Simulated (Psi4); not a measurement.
# C3H6O (propylene oxide): BHLYP/def2-SVP

Aim: the vertical singlet–triplet gap of C3H6O (propylene oxide) at BHLYP/def2-SVP, from 2 runs. 

Program for the calculation: Psi4 1.11.

1 further run of the same task is left out (set aside as unsound or not needed).

**The experiment to reproduce.**

From NIST CCCBDB, for the gas: dipole moment 2.01 D.

The runs below are set against these values where they give the same quantity.

### Step 1. The molecule

The species is C3H6O (10 atoms), meant as a singlet with charge 0. As SMILES, `CC1CO1`. The shape is that of a PBE0-D4/def2-TZVP optimisation.

Bond lengths: C1–C2 1.495 Å, C2–C3 1.459 Å, C2–O4 1.420 Å, C3–O4 1.418 Å, C1–H5 1.091 Å, C1–H6 1.093 Å, C1–H7 1.093 Å, C2–H8 1.090 Å, C3–H9 1.088 Å, C3–H10 1.087 Å. Some angles: C1–C2–C3 122.2°, C1–C2–O4 116.7°, C3–C2–O4 59.0°, C2–C3–O4 59.1°, C2–O4–C3 61.9°, C1–C2–H8 115.7°, C3–C2–H8 117.1°, O4–C2–H8 113.3°, C2–C1–H5 110.5°, C2–C1–H6 110.6°.

### Step 2. A single-point energy at BHLYP/def2-SVP

Input file job.json:

```json
{
 "schema_name": "qcschema_input",
 "schema_version": 1,
 "molecule": {
  "schema_name": "qcschema_molecule",
  "schema_version": 2,
  "symbols": ["C", "C", "C", "O", "H", "H", "H", "H", "H", "H"],
  "geometry": [0.39835427, 0.76193757, -2.19699559, 0.84810908, -0.44181797, 0.31936372, -1.03330224, -0.38248057, 2.33362279, -0.62474346, -2.60914486, 0.89913169, -1.62251885, 0.87437628, -2.59383808, 1.18882671, 2.66999404, -2.23989238, 1.2944624, -0.33372563, -3.70065067, 2.82060521, -0.62058606, 0.88476977, -2.8275972, 0.56276044, 1.99555079, -0.44219591, -0.48112427, 4.29893796],
  "molecular_charge": 0,
  "molecular_multiplicity": 1,
  "fix_symmetry": "c1"
 },
 "driver": "energy",
 "model": {
  "method": "bhhlyp",
  "basis": "def2-SVP"
 },
 "keywords": {
  "puream": true,
  "e_convergence": 1e-09,
  "d_convergence": 1e-08,
  "scf_type": "pk",
  "dft_radial_points": 99,
  "dft_spherical_points": 590,
  "scf_properties": ["MAYER_INDICES", "MULLIKEN_CHARGES", "DIPOLE"]
 }
}
```

Started as:

```console
psi4 --qcschema job.json -n 1 --memory 1600MB
```

stdout:

```text
Psi4 1.11 release

   => Loading Basis Set <=

    Name: DEF2-SVP
    Role: ORBITAL
    Keyword: BASIS

         ---------------------------------------------------------
                                   SCF
                              RKS Reference
                        1 Threads,   1525 MiB Core
         ---------------------------------------------------------

  ==> Geometry <==

    Molecular point group: c1
    Full point group: C1

    Geometry (in Bohr), charge = 0, multiplicity = 1:

       Center              X                  Y                   Z               Mass
    ------------   -----------------  -----------------  -----------------  -----------------
         C            0.519301141697     1.447456206179    -2.515519111337    12.000000000000
         C            0.969055951697     0.243700666179     0.000840198663    12.000000000000
         C           -0.912355368303     0.303038066179     2.015099268663    12.000000000000
         O           -0.503796588303    -1.923626223821     0.580608168663    15.994914619570
         H           -1.501571978303     1.559894916179    -2.912361601337     1.007825032230
         H            1.309773581697     3.355512676179    -2.558415901337     1.007825032230
         H            1.415409271697     0.351793006179    -4.019174191337     1.007825032230
         H            2.941552081697     0.064932576179     0.566246248663     1.007825032230
         H           -2.706650328303     1.248279076179     1.677027268663     1.007825032230
         H           -0.321249038303     0.204394366179     3.980414438663     1.007825032230

  Running in c1 symmetry.

  Rotational constants: A =      0.61432  B =      0.22460  C =      0.20059 [cm^-1]
  Rotational constants: A =  18416.97576  B =   6733.28976  C =   6013.54118 [MHz]
  Nuclear repulsion =  125.391482251937049

  Charge       = 0
  Multiplicity = 1
  Electrons    = 32
  Nalpha       = 16
  Nbeta        = 16

  ==> Algorithm <==

  SCF Algorithm Type is PK.
  DIIS enabled.
  MOM disabled.
  Fractional occupation disabled.
  Guess Type is SAD.
  Energy threshold   = 1.00e-09
  Density threshold  = 1.00e-08
  Integral threshold = 1.00e-12

  ==> Primary Basis <==

  Basis Set: DEF2-SVP
    Blend: DEF2-SVP
    Number of shells: 42
    Number of basis functions: 86
    Number of Cartesian functions: 90
    Spherical Harmonics?: true
    Max angular momentum: 2

  ==> DFT Potential <==

   => LibXC <=

    Version 7.1.2

   => Composite Functional: BHANDHLYP <=

    BHandHLYP Hyb-GGA Exchange-Correlation Functional

    Defined through Gaussian implementation.

    Deriv               =              1
    GGA                 =           TRUE
    Meta                =          FALSE

    Exchange Hybrid     =           TRUE
    MP2 Hybrid          =          FALSE

   => Exchange Functionals <=

    0.5000         Becke 88

   => Exact (HF) Exchange <=

    0.5000               HF

   => Correlation Functionals <=

    1.0000   Lee, Yang & Parr

   => LibXC Density Thresholds  <==

    XC_HYB_GGA_XC_BHANDHLYP:  1.00E-15

   => Molecular Quadrature <=

    Radial Scheme          =       TREUTLER
    Pruning Scheme         =           NONE
    Nuclear Scheme         =       TREUTLER

    Blocking Scheme        =         OCTREE
    BS radius alpha        =              1
    Pruning alpha          =              1
    Radial Points          =             99
    Spherical Points       =            590
    Total Points           =         549533
    Total Blocks           =           3886
    Max Points             =            256
    Max Functions          =             86
    Weights Tolerance      =       1.00E-15

  ==> Integral Setup <==

  Using in-core PK algorithm.
   Calculation information:
      Number of atoms:                  10
      Number of AO shells:              42
      Number of primitives:             78
      Number of atomic orbitals:        90
      Number of basis functions:        86

      Integral cutoff                 1.00e-12
      Number of threads:                 1

  Performing in-core PK
  Using 13998822 doubles for integral storage.
  We computed 401505 shell quartets total.
  Whereas there are 408156 unique shell quartets.

  ==> DiskJK: Disk-Based J/K Matrices <==

    J tasked:                  Yes
    K tasked:                  Yes
    wK tasked:                  No
    Memory [MiB]:              417
    Schwarz Cutoff:          1E-12

  Cached 50.0% of DFT collocation blocks in 0.584 [GiB].

  Minimum eigenvalue in the overlap matrix is 1.8988501377E-03.
  Reciprocal condition number of the overlap matrix is 3.1563700854E-04.
    Using symmetric orthogonalization.

  ==> Pre-Iterations <==

  SCF Guess: Superposition of Atomic Densities via on-the-fly atomic UHF (no occupation information).

   -------------------------
    Irrep   Nso     Nmo
   -------------------------
     A         86      86
   -------------------------
    Total      86      86
   -------------------------

  ==> Iterations <==

                        Total Energy        Delta E     RMS |[F,P]|

   @RKS iter SAD:  -192.45622736245525   -1.92456e+02   0.00000e+00
   @RKS iter   1:  -192.69644976408657   -2.40222e-01   6.12427e-03 DIIS/ADIIS
   @RKS iter   2:  -192.75672033201218   -6.02706e-02   5.00749e-03 DIIS/ADIIS
   @RKS iter   3:  -192.84444219863175   -8.77219e-02   6.32479e-04 DIIS/ADIIS
   @RKS iter   4:  -192.84532922298013   -8.87024e-04   3.03479e-04 DIIS/ADIIS
   @RKS iter   5:  -192.84560091287929   -2.71690e-04   4.80357e-05 DIIS
   @RKS iter   6:  -192.84560781888925   -6.90601e-06   1.62802e-05 DIIS
   @RKS iter   7:  -192.84560872531398   -9.06425e-07   2.09712e-06 DIIS
   @RKS iter   8:  -192.84560874476912   -1.94551e-08   4.50355e-07 DIIS
   @RKS iter   9:  -192.84560874561470   -8.45574e-10   1.41069e-07 DIIS
   @RKS iter  10:  -192.84560874569385   -7.91545e-11   3.87197e-08 DIIS
   @RKS iter  11:  -192.84560874570028   -6.42331e-12   4.79742e-09 DIIS
  Energy and wave function converged.

  ==> Post-Iterations <==

   Electrons on quadrature grid:
      Ntotal   =   31.9999994981 ; deviation = -5.019e-07

    Orbital Energies [Eh]
    ---------------------

    Doubly Occupied:

       1A    -19.684607     2A    -10.646821     3A    -10.641614
       4A    -10.592461     5A     -1.201545     6A     -0.848649
       7A     -0.751608     8A     -0.681774     9A     -0.589835
      10A     -0.545201    11A     -0.497816    12A     -0.473359
      13A     -0.443260    14A     -0.433094    15A     -0.361156
      16A     -0.341280

    Virtual:

      17A      0.105048    18A      0.131094    19A      0.136077
      20A      0.155970    21A      0.177851    22A      0.189548
      23A      0.196339    24A      0.198781    25A      0.296788
      26A      0.374766    27A      0.448875    28A      0.490546
      29A      0.537824    30A      0.548689    31A      0.562869
      32A      0.617458    33A      0.642536    34A      0.689102
      35A      0.714661    36A      0.716525    37A      0.741570
      38A      0.743859    39A      0.752097    40A      0.759137
      41A      0.779666    42A      0.807391    43A      0.929031
      44A      0.951998    45A      1.049140    46A      1.111920
      47A      1.299359    48A      1.368916    49A      1.392894
      50A      1.469961    51A      1.515628    52A      1.623281
      53A      1.652011    54A      1.656019    55A      1.716368
      56A      1.741052    57A      1.796160    58A      1.822322
      59A      1.866392    60A      1.878130    61A      1.907764
      62A      1.927948    63A      1.992869    64A      2.016833
      65A      2.133071    66A      2.160706    67A      2.193013
      68A      2.218267    69A      2.343512    70A      2.399681
      71A      2.436822    72A      2.552411    73A      2.606015
      74A      2.669245    75A      2.740085    76A      2.849581
      77A      2.890076    78A      2.963108    79A      2.989908
      80A      3.052032    81A      3.100349    82A      3.132847
      83A      3.245261    84A      3.261808    85A      3.479443
      86A      3.592290

    Final Occupation by Irrep:
              A
    DOCC [    16 ]
    NA   [    16 ]
    NB   [    16 ]

  @RKS Final Energy:  -192.84560874570028

   => Energetics <=

    Nuclear Repulsion Energy =            125.3914822519370489
    One-Electron Energy =                -508.9065351197114069
    Two-Electron Energy =                 204.7104763002108143
    DFT Exchange-Correlation Energy =     -14.0410321781367635
    Empirical Dispersion Energy =           0.0000000000000000
    VV10 Nonlocal Energy =                  0.0000000000000000
    Total Energy =                       -192.8456087457002752

Computation Completed

Properties will be evaluated at   0.000000,   0.000000,   0.000000 [a0]

Properties computed using the SCF density matrix

 Multipole Moments:

 ------------------------------------------------------------------------------------
     Multipole            Electronic (a.u.)      Nuclear  (a.u.)        Total (a.u.)
 ------------------------------------------------------------------------------------

 L = 1.  Multiply by 2.5417464519 to convert [e a0] to [Debye]
 Dipole X            :         -0.3564240            0.5629012            0.2064773
 Dipole Y            :         -2.5522405            3.3609665            0.8087260
 Dipole Z            :          1.6711801           -1.6188763            0.0523039
 Magnitude           :                                                    0.8363051

 ------------------------------------------------------------------------------------
  Mulliken Charges: (a.u.)
   Center  Symbol    Alpha    Beta     Spin     Total
       1     C     2.97079  2.97079  0.00000  0.05842
       2     C     3.00389  3.00389  0.00000 -0.00778
       3     C     2.91476  2.91476  0.00000  0.17048
       4     O     4.19913  4.19913  0.00000 -0.39826
       5     H     0.49024  0.49024  0.00000  0.01952
       6     H     0.48610  0.48610  0.00000  0.02781
       7     H     0.48229  0.48229  0.00000  0.03543
       8     H     0.48514  0.48514  0.00000  0.02972
       9     H     0.48540  0.48540  0.00000  0.02920
      10     H     0.48228  0.48228  0.00000  0.03545

   Total alpha = 16.00000, Total beta = 16.00000, Total charge =  0.00000

  Mayer Bond Indices:

  Irrep: 1 Size: 10 x 10

                 1                   2                   3                   4                   5

    1     0.00000000000000     1.05673756532372    -0.01521995787205    -0.00547110249100     0.96125469489912
    2     1.05673756532372     0.00000000000000     1.08630723355829     0.93644727326524     0.02492759840774
    3    -0.01521995787205     1.08630723355829     0.00000000000000     0.95815699065850    -0.00209364202423
    4    -0.00547110249100     0.93644727326524     0.95815699065850     0.00000000000000     0.00614268109411
    5     0.96125469489912     0.02492759840774    -0.00209364202423     0.00614268109411     0.00000000000000
    6     0.96602094224685     0.01059551742931     0.00143523185631     0.01348937517677    -0.00305947433731
    7     0.96569660482461     0.01026066428525     0.01168115243639     0.00254539874037    -0.00293980687824
    8    -0.00746508081724     0.94977006211716     0.01081608265917     0.01007620602935     0.01255902509129
    9    -0.00195103170061     0.02606609949147     0.94997985789082     0.00904640658265     0.00398626326021
   10     0.00255215008994     0.01550350019199     0.95502387455890     0.01140512130825     0.00020400131832

                 6                   7                   8                   9                  10

    1     0.96602094224685     0.96569660482461    -0.00746508081724    -0.00195103170061     0.00255215008994
    2     0.01059551742931     0.01026066428525     0.94977006211716     0.02606609949147     0.01550350019199
    3     0.00143523185631     0.01168115243639     0.01081608265917     0.94997985789082     0.95502387455890
    4     0.01348937517677     0.00254539874037     0.01007620602935     0.00904640658265     0.01140512130825
    5    -0.00305947433731    -0.00293980687824     0.01255902509129     0.00398626326021     0.00020400131832
    6     0.00000000000000    -0.00297719363119    -0.00018412001598    -0.00035031932857     0.00007723321560
    7    -0.00297719363119     0.00000000000000    -0.00119680816423     0.00053058777988     0.00183386682699
    8    -0.00018412001598    -0.00119680816423     0.00000000000000     0.00382018697005    -0.00153760611526
    9    -0.00035031932857     0.00053058777988     0.00382018697005     0.00000000000000    -0.01070601776498
   10     0.00007723321560     0.00183386682699    -0.00153760611526    -0.01070601776498     0.00000000000000

  Atomic Valences:

 #  #
 Irrep: 1
      1:    3.922154784503328
      2:    4.116615514070171
      3:    3.956086823722096
      4:    1.941838350364248
      5:    1.000981340831019
      6:    0.985047192611800
      7:    0.985434466219841
      8:    0.976657947754299
      9:    0.980422033180913
     10:    0.974356123629734

	total time  =         23 seconds =       0.38 minutes

    Psi4 run time: 0:00:23.29
```

The result, in JSON:

```text
{
 "driver": "energy",
 "model": {
  "method": "bhhlyp",
  "basis": "def2-SVP"
 },
 "success": true,
 "return_result": -192.84560874570028,
 "properties": {
  "calcinfo_nbasis": 86,
  "calcinfo_nmo": 86,
  "calcinfo_nalpha": 16,
  "calcinfo_nbeta": 16,
  "calcinfo_natom": 10,
  "nuclear_repulsion_energy": 125.39148225193705,
  "return_energy": -192.84560874570028,
  "scf_one_electron_energy": -508.9065351197114,
  "scf_two_electron_energy": 204.71047630021081,
  "scf_xc_energy": -14.041032178136764,
  "scf_dipole_moment": [0.20647725500170522, 0.808726000121192, 0.052303867977884444],
  "scf_total_energy": -192.84560874570028,
  "scf_iterations": 11
 }
}
```

Wall time 25 s (1 thread of Intel Xeon Platinum 8259CL at 2.50GHz (Skylake/Cascade Lake), shared host); peak memory 0.95 GiB.

[end of part 1 of 2]
